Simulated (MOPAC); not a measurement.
# C6H12 (2-methyl-1-pentene) at AM1

Wanted: a structure relaxation of C6H12 (2-methyl-1-pentene). 

Program for the calculation: MOPAC 23.2.5.

7 further runs of the same task are left out: 2 that didn't finish, 5 set aside as unsound or not needed.

**Experimental background.**

From CRC Handbook of Chemistry and Physics, for the gas at 298.15 K: heat of formation -14.2 kcal/mol.

How close the calculation comes is told below.

## (1) The system as given

C6H12: 18 atoms, total charge 0, spin state singlet. SMILES: `C=C(C)CCC`. All atoms were displaced at random from a relaxed shape. The run starts from this shape.

Some bond lengths: C1–C2 1.312 Å, C2–C3 1.493 Å, C2–C4 1.505 Å, C4–C5 1.533 Å, C5–C6 1.530 Å, C1–H7 1.066 Å, C1–H8 1.092 Å, C3–H9 1.089 Å, C3–H10 1.098 Å, C3–H11 1.081 Å, C4–H12 1.112 Å, C4–H13 1.072 Å, C5–H14 1.086 Å, C5–H15 1.110 Å, C6–H16 1.085 Å, C6–H17 1.067 Å. Some angles: C1–C2–C3 122.0°, C1–C2–C4 123.3°, C3–C2–C4 114.6°, C2–C4–C5 111.4°, C4–C5–C6 110.7°, C2–C1–H7 122.7°, C2–C1–H8 121.4°, C2–C3–H9 112.1°, C2–C3–H10 109.2°, C2–C3–H11 111.2°.

## (2) A structure relaxation at AM1

The input, mol.mop:

```
EF PRECISE DISP GNORM=0.05 CYCLES=300 MULLIK AM1 THREADS=1 AUX(PRECISION=6)
C6H12 optimise

C     -1.943060     0.660986     1.034141
C     -0.989881    -0.206294     0.787154
C     -0.463198    -1.125896     1.839232
C     -0.288326    -0.306002    -0.540630
C      0.967726     0.572316    -0.577904
C      1.650316     0.483985    -1.944059
H     -2.424973     0.733906     1.982739
H     -2.305454     1.343411     0.262260
H     -0.947647    -0.967202     2.801478
H     -0.661237    -2.164270     1.542775
H      0.607291    -1.021578     1.949066
H     -0.982405     0.043833    -1.336112
H     -0.032012    -1.324179    -0.757811
H      1.659775     0.253320     0.196436
H      0.709053     1.635141    -0.389580
H      2.544207     1.098992    -1.955556
H      0.994260     0.810331    -2.719273
H      1.961183    -0.528274    -2.155777
```

On the command line:

```sh
$ mopac mol.mop
```

mol.out:

```text
MOPAC v23.2.5
AM1 CALCULATION RESULTS
[...]
 *  GNORM      - EXIT WHEN GRADIENT NORM DROPS BELOW 0.050
[...]
           Empirical Formula: C6 H12  =    18 atoms
      MOLECULAR POINT GROUP   :   C1
[...]
 CYCLE:     1 TIME:   0.004 TIME LEFT:  2.00D  GRAD.:   140.210 HEAT: -7.321685
[...]
 CYCLE:    84 TIME:   0.004 TIME LEFT:  2.00D  GRAD.:     0.045 HEAT: -13.77817
[...]
     SCF FIELD WAS ACHIEVED
[...]
                              SUM =        -13.77817 KCAL/MOL = FINAL HEAT OF FORMATION
          TOTAL ENERGY            =       -933.82460 EV
          ELECTRONIC ENERGY       =      -4096.58201 EV
          CORE-CORE REPULSION     =       3162.75742 EV
          COSMO AREA              =        147.96 SQUARE ANGSTROMS
          COSMO VOLUME            =        139.70 CUBIC ANGSTROMS
          GRADIENT NORM           =          0.04516          =       0.01064 PER ATOM
          IONIZATION POTENTIAL    =          9.683475 EV
          HOMO LUMO ENERGIES (EV) =         -9.683  1.294
          NO. OF FILLED LEVELS    =         18
          MOLECULAR WEIGHT        =         84.1608         POINT GROUP:  C1
[...]
                             CARTESIAN COORDINATES
   1    C       -1.992438722     0.636637297     1.023922274
   2    C       -0.968586617    -0.188636254     0.786993863
   3    C       -0.432041461    -1.104074719     1.823607312
   4    C       -0.301467832    -0.258617999    -0.545202381
   5    C        0.982847283     0.548786506    -0.576695540
   6    C        1.650584199     0.462569396    -1.924766690
   7    H       -2.490732783     0.690446459     2.000097607
   8    H       -2.395529813     1.309092114     0.256181560
   9    H       -0.924425347    -0.937742280     2.812728564
  10    H       -0.601019413    -2.167507084     1.519410688
  11    H        0.669046403    -0.947330745     1.944919286
  12    H       -0.994251942     0.122201452    -1.342899280
  13    H       -0.072083145    -1.330782652    -0.789520828
[...]
              NET ATOMIC CHARGES AND DIPOLE CONTRIBUTIONS
  ATOM NO.   TYPE          CHARGE      No. of ELECS.   s-Pop       p-Pop
    1          C          -0.226559        4.2266     1.24500     2.98156
    2          C          -0.104979        4.1050     1.21028     2.89470
    3          C          -0.182876        4.1829     1.21572     2.96716
    4          C          -0.129280        4.1293     1.21025     2.91903
    5          C          -0.154533        4.1545     1.21584     2.93869
    6          C          -0.211483        4.2115     1.22424     2.98724
    7          H           0.111241        0.8888     0.88876
    8          H           0.111400        0.8886     0.88860
    9          H           0.077666        0.9223     0.92233
   10          H           0.081575        0.9184     0.91842
   11          H           0.081647        0.9184     0.91835
   12          H           0.083649        0.9164     0.91635
[...]
 DIPOLE           X         Y         Z       TOTAL
 POINT-CHG.     0.297    -0.166    -0.054     0.345
 HYBRID        -0.022     0.003     0.004     0.023
 SUM            0.275    -0.163    -0.049     0.323
[...]
 * JOB ENDED NORMALLY *
[...]
```

Wall time 0.47 s (1 thread of Arm Neoverse N1, shared host).

Steps, from the record of the run:

| step | energy from the first frame kept (eV) | largest force (eV/Å) |
| --- | --- | --- |
| 0 | 0.0000 | 2.3709 |
| 4 | -0.2674 | 0.6939 |
| 8 | -0.2770 | 0.2285 |
| 12 | -0.2785 | 0.1333 |
| 16 | -0.2791 | 0.0390 |
| 20 | -0.2792 | 0.0297 |
| 24 | -0.2793 | 0.0085 |
| 28 | -0.2794 | 0.0111 |
| 32 | -0.2794 | 0.0085 |
| 36 | -0.2795 | 0.0086 |
| 40 | -0.2795 | 0.0047 |
| 44 | -0.2796 | 0.0129 |
| 48 | -0.2797 | 0.0129 |
| 52 | -0.2798 | 0.0048 |
| 56 | -0.2799 | 0.0021 |
| 60 | -0.2798 | 0.0091 |
| 64 | -0.2799 | 0.0020 |
| 68 | -0.2799 | 0.0023 |
| 72 | -0.2799 | 0.0089 |
| 76 | -0.2799 | 0.0083 |
| 80 | -0.2800 | 0.0016 |
| 83 | -0.2800 | 0.0009 |

After the run. Some bond lengths: C1–C2 1.336 Å, C2–C3 1.483 Å, C2–C4 1.492 Å, C4–C5 1.517 Å, C5–C6 1.507 Å, C1–H7 1.097 Å, C1–H8 1.097 Å, C3–H9 1.117 Å, C3–H10 1.119 Å, C3–H11 1.119 Å, C4–H12 1.123 Å, C4–H13 1.123 Å, C5–H14 1.122 Å, C5–H15 1.122 Å, C6–H16 1.117 Å, C6–H17 1.117 Å. Some angles: C1–C2–C3 122.3°, C1–C2–C4 122.0°, C3–C2–C4 115.7°, C2–C4–C5 111.8°, C4–C5–C6 111.3°, C2–C1–H7 122.4°, C2–C1–H8 122.4°, C2–C3–H9 111.6°, C2–C3–H10 110.0°, C2–C3–H11 110.2°.

## (3) Results

Level: AM1.

| quantity | value |
| --- | --- |
| total energy at the end | -34.31742 Eh |
| dipole moment | 0.32 D |
| HOMO energy | -9.68 eV |
| LUMO energy | 1.29 eV |
| HOMO–LUMO gap | 10.98 eV |
| heat of formation | -13.8 kcal/mol |

At the final geometry: Some bond lengths: C1–C2 1.336 Å, C2–C3 1.483 Å, C2–C4 1.492 Å, C4–C5 1.517 Å, C5–C6 1.507 Å, C1–H7 1.097 Å, C1–H8 1.097 Å, C3–H9 1.117 Å, C3–H10 1.119 Å, C3–H11 1.119 Å, C4–H12 1.123 Å, C4–H13 1.123 Å, C5–H14 1.122 Å, C5–H15 1.122 Å, C6–H16 1.117 Å, C6–H17 1.117 Å. Some angles: C1–C2–C3 122.3°, C1–C2–C4 122.0°, C3–C2–C4 115.7°, C2–C4–C5 111.8°, C4–C5–C6 111.3°, C2–C1–H7 122.4°, C2–C1–H8 122.4°, C2–C3–H9 111.6°, C2–C3–H10 110.0°, C2–C3–H11 110.2°. The optimisation took 83 steps and changed the energy by -0.280 eV. Mulliken charges run from -0.34 on C6 to +0.17 on H8. The measured heat of formation at 298 K is -14.2 kcal/mol (CRC Handbook of Chemistry and Physics); the method is off by +0.4 kcal/mol.
